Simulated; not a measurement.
fcc Pb was calculated with PBE (plane waves, PAW).

Numerical settings: plane-wave cutoff 520 eV, 22×22×22 k mesh, Fermi–Dirac smearing of the program's default width, scalar-relativistic PAW data made under PBE.

Computed at the level's own relaxed cell.

```
Pb
1.0
    0.00000     2.52017     2.52017
    2.52017     0.00000     2.52017
    2.52017     2.52017     0.00000
Pb
1
Direct
  0.00000   0.00000   0.00000
```

Q: Give the elastic tensor (Voigt notation, GPa, ions relaxed, in the Cartesian axes of the cell as printed).

A: 
```
   47.1    35.7    35.7     0.0     0.0     0.0
   35.7    47.1    35.7     0.0     0.0     0.0
   35.7    35.7    47.1     0.0     0.0     0.0
    0.0     0.0     0.0    16.6     0.0     0.0
    0.0     0.0     0.0     0.0    16.6     0.0
    0.0     0.0     0.0     0.0     0.0    16.6
```

Measured, for comparison: elastic constant C11 50 GPa, elastic constant C12 42 GPa, elastic constant C44 15 GPa (temperature not stated, no zero-point or thermal correction; as tabulated in Brink et al. (2023), arXiv:2211.14170). Computed less measured: elastic constant C11 -6 %, elastic constant C12 -15 %, elastic constant C44 +11 %.

Spin–orbit coupling is not included; it can shift volumes and moduli of such heavy elements.

Computed values are for the static lattice.
